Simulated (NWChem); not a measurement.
# M06-2X/def2-TZVPP run of CHFO (formyl fluoride)

What is the vertical singlet–triplet gap of CHFO (formyl fluoride) at M06-2X/def2-TZVPP? 

The calculation is run with NWChem 7.3.0.

4 further runs of the same task are left out: 4 set aside as unsound or not needed. Runs told in other sessions of the task aren't counted.

**The experiment to reproduce.**

From NIST CCCBDB, for the gas: dipole moment 2.02 D.

The runs below are set against these values where they give the same quantity.

## 1. Starting point

CHFO has 4 atoms, charge 0, and is taken as a singlet. SMILES: `O=CF`. The coordinates come from a PBE0-D4/def2-TZVP relaxation.

Bond lengths: O1–C2 1.174 Å, C2–F3 1.336 Å, C2–H4 1.097 Å. Angles: O1–C2–F3 122.9°, O1–C2–H4 127.8°, F3–C2–H4 109.3°.

## 2. Energy and gradient at M06-2X/def2-TZVPP

run.py reads:

```python
from ase import Atoms
from ase.calculators.nwchem import NWChem

system = Atoms(['O', 'C', 'F', 'H'], positions=[
    [-0.889340, 0.201180, 0.827740],
    [-0.046400, 0.067520, 0.021620],
    [0.585200, -1.091810, -0.181820],
    [0.350540, 0.823120, -0.667550],
])

calc = NWChem(
    label='chfo',
    theory='dft',
    memory='2200 mb',
    basis='def2-TZVPP',
    basispar='spherical bse',
    dft={'xc': 'm06-2x', 'mult': '1', 'grid': 'fine', 'convergence': 'energy 1e-08', 'iterations': '100', 'mulliken': None},
)
system.calc = calc

forces = system.get_forces()
e = system.get_potential_energy()
print(f"E = {e:.6f} eV")
print("forces (eV/A):")
for s, f in zip(system.symbols, forces):
    print(f"{s:2s} {f[0]:10.5f} {f[1]:10.5f} {f[2]:10.5f}")
print("dipole (e A):", system.get_dipole_moment().round(4))
```

Launch:

```console
$ export ASE_NWCHEM_COMMAND="nwchem PREFIX.nwi > PREFIX.nwo"
$ python run.py
```

Output:

```text
E = -5817.345851 eV
forces (eV/A):
O     0.14403   -0.04926   -0.12773
C    -0.03255    0.08356    0.00144
F    -0.05235    0.03080    0.04155
H    -0.05914   -0.06515    0.08474
dipole (e A): [ 0.2254  0.2257 -0.3144]
```

The calculator wrote chfo.nwi:

```
title "chfo"

permanent_dir chfo

scratch_dir chfo

start chfo

geometry units angstrom nocenter noautosym noautoz
  O  -8.8934000000000002e-01 2.0118000000000000e-01 8.2774000000000003e-01
  C  -4.6399999999999997e-02 6.7519999999999997e-02 2.1620000000000000e-02
  F  5.8520000000000005e-01 -1.0918099999999999e+00 -1.8182000000000001e-01
  H  3.5054000000000002e-01 8.2311999999999996e-01 -6.6754999999999998e-01
end

memory 2200 mb

basis spherical bse noprint
   * library def2-TZVPP
end

dft
  xc m06-2x
  mult 1
  grid fine
  convergence energy 1e-08
  iterations 100
  mulliken
end

task dft gradient
```

chfo.nwo:

```text
Northwest Computational Chemistry Package (NWChem) 7.3.0
             --------------------------------------------------------

           Job information
           ---------------

    nwchem branch   = 7.3.0
    use scalapack   = T
    input           = chfo.nwi
    prefix          = chfo.
    data base       = chfo/chfo.db
    status          = startup
    nproc           =        1

           Memory information
           ------------------

    heap     =     72089596 doubles =      550.0 Mbytes
    stack    =     72089601 doubles =      550.0 Mbytes
    global   =    144179200 doubles =     1100.0 Mbytes (distinct from heap & stack)
    total    =    288358397 doubles =     2200.0 Mbytes
    verify   = yes
    hardfail = no

           Directory information
           ---------------------

  0 permanent = chfo
  0 scratch   = chfo

                                NWChem Input Module
                                -------------------

                                       chfo
                                       ----

 Scaling coordinates for geometry "geometry" by  1.889725989
 (inverse scale =  0.529177249)

                             Geometry "geometry" -> ""
                             -------------------------

 Output coordinates in angstroms (scale by  1.889725989 to convert to a.u.)

  No.       Tag          Charge          X              Y              Z
 ---- ---------------- ---------- -------------- -------------- --------------
    1 O                    8.0000    -0.88934000     0.20118000     0.82774000
    2 C                    6.0000    -0.04640000     0.06752000     0.02162000
    3 F                    9.0000     0.58520000    -1.09181000    -0.18182000
    4 H                    1.0000     0.35054000     0.82312000    -0.66755000

      Atomic Mass
      -----------

[... 62 lines left out ...]
  convergence criterion.
[... 17 lines left out ...]
          Convergence on energy requested:  1.00D-08
[... 1 line left out ...]
          Convergence on gradient requested:  5.00D-04
[... 23 lines left out ...]
          Convergence Information
[... 2 lines left out ...]
          total energy or number of iterations.
[... 27 lines left out ...]
 1-e energy   =    -427.277244
[... 26 lines left out ...]
   convergence    iter        energy       DeltaE   RMS-Dens  Diis-err    time
[... 15 lines left out ...]
      One electron energy =     -428.292622550400
[... 1 line left out ...]
    Exchange-Corr. energy =      -24.748281512311
[... 6 lines left out ...]
                       DFT Final Molecular Orbital Analysis
[... 812 lines left out ...]
          Convergence on density requested:  1.00D-05
[... 22 lines left out ...]
          Spatial weights used:  Erf1
[... 1 line left out ...]
          Convergence Information
          -----------------------
          Convergence aids based upon iterative change in
          total energy or number of iterations.
          Levelshifting, if invoked, occurs when the
          HOMO/LUMO gap drops below (HL_TOL):  1.00D-02
          DIIS, if invoked, will attempt to extrapolate
          using up to (NFOCK): 10 stored Fock matrices.

                    Damping( 0%)  Levelshifting(0.5)       DIIS
                  --------------- ------------------- ---------------
          dE  on:    start            ASAP                start
          dE off:    2 iters        100 iters           100 iters

      Screening Tolerance Information
      -------------------------------
          Density screening/tol_rho:  1.00D-11
          AO Gaussian exp screening on grid/accAOfunc:  18
          CD Gaussian exp screening on grid/accCDfunc:  20
          XC Gaussian exp screening on grid/accXCfunc:  20
          Schwarz screening/accCoul:  1.00D-09

                            NWChem DFT Gradient Module
                            --------------------------

                                       chfo

  charge          =   0.00
  wavefunction    = closed shell

                         DFT ENERGY GRADIENTS

    atom               coordinates                        gradient
                 x          y          z           x          y          z
   1 O      -1.680609   0.380175   1.564202   -0.002801   0.000958   0.002484
   2 C      -0.087683   0.127594   0.040856    0.000633  -0.001625  -0.000028
   3 F       1.105868  -2.063222  -0.343590    0.001018  -0.000599  -0.000808
   4 H       0.662425   1.555471  -1.261487    0.001150   0.001267  -0.001648

                 ----------------------------------------
                 |  Time  |  1-e(secs)   |  2-e(secs)   |
                 ----------------------------------------
                 |  CPU   |       0.01   |      12.40   |
                 ----------------------------------------
                 |  WALL  |       0.01   |      12.40   |
                 ----------------------------------------

 Task  times  cpu:       36.9s     wall:       36.9s
 Total times  cpu:       36.9s     wall:       36.9s
```

Run time: 38 s. Hardware: 1 thread of Intel Xeon Platinum 8223CL at 3.00GHz (Skylake/Cascade Lake), shared host; peak memory 0.12 GiB.

## 3. The triplet: the energy at UM06-2X/def2-TZVPP

chfo.nw reads:

```
start chfo
title "CHFO M06-2X"
memory 2200 mb
geometry units angstroms noautosym nocenter noautoz
 O     -0.889340     0.201180     0.827740
 C     -0.046400     0.067520     0.021620
 F      0.585200    -1.091810    -0.181820
 H      0.350540     0.823120    -0.667550
end
basis spherical bse
 O library def2-TZVPP
 C library def2-TZVPP
 F library def2-TZVPP
 H library def2-TZVPP
end
dft
 xc m06-2x
 mult 3
 grid fine
 convergence energy 1e-08
 iterations 100
 mulliken
end
task dft
```

Launch:

```console
$ nwchem chfo.nw > chfo.out
```

Output:

```text
[...]
          Wavefunction type:  spin polarized.
          No. of atoms     :     4
          No. of electrons :    24
[...]
          Charge           :     0
          Spin multiplicity:     3
[...]
          AO basis - number of functions:   107
[...]
              XC Information
              --------------
                       M06-2X Method XC Functional
                     Hartree-Fock (Exact) Exchange  0.540
                        M06-2X Exchange Functional  1.000
                      M06-2X Correlation Potential  1.000
[...]
 d= 0,ls=0.0,diis     1   -213.5003493999 -2.81D+02  3.84D-03  1.58D-01     3.0
[...]
 d= 0,ls=0.0,diis    14   -213.5786657315 -6.83D-10  1.10D-07  9.53D-11    36.2
[...]
         Total DFT energy =     -213.578665731501
      One electron energy =     -427.998764238010
           Coulomb energy =      171.531155541637
    Exchange-Corr. energy =      -24.776565717529
 Nuclear repulsion energy =       67.665508682400
[...]
      Total Density - Mulliken Population Analysis
     ---------------------------------------------
    Atom       Charge   Shell Charges
 -----------   ------   -------------------------------------------------------
    1 O    8     8.00   0.79  1.18  0.62  0.92  0.33  1.86  1.71  0.55  0.00  0.03  0.00
    2 C    6     6.01   0.85  1.12  0.51  0.49  0.09  1.34  1.10  0.28  0.05  0.15  0.02
    3 F    9     9.17   0.77  1.20  0.61  0.96  0.37  2.26  2.14  0.84  0.00  0.01  0.00
    4 H    1     0.83   0.25  0.42  0.11  0.01  0.03  0.00
[...]
      <S2> =      2.0066 (Exact =     2.0000)
[...]
```

Wall time 37 s (1 thread of Intel Xeon Platinum 8223CL at 3.00GHz (Skylake/Cascade Lake), shared host); peak memory 0.12 GiB.

## 4. Outcome

Level: M06-2X/def2-TZVPP.

| quantity | value |
| --- | --- |
| singlet: total energy | -213.78352 Eh |
| singlet: dipole moment | 2.15 D |
| singlet: HOMO energy | -11.28 eV |
| singlet: LUMO energy | 0.26 eV |
| singlet: HOMO–LUMO gap | 11.54 eV |
| singlet: largest force on an atom | 0.199 eV/Å |
| triplet: total energy | -213.57867 Eh |
| triplet: dipole moment | 1.19 D |
| triplet: HOMO energy (highest over α and β) | -5.39 eV |
| triplet: LUMO energy (lowest over α and β) | -4.88 eV |
| triplet: ⟨S²⟩ | 2.007 |
| vertical energy of the triplet above the singlet | 5.574 eV |

**Reading.** At this shape the triplet lies 5.57 eV (129 kcal/mol) above the singlet. At M06-2X/def2-TZVPP: The measured dipole moment is 2.02 D (NIST CCCBDB); the computed value is 0.13 D (6 %) too high. Mulliken charges (triplet) run from -0.17 on F3 to +0.17 on H4; they depend strongly on the basis.
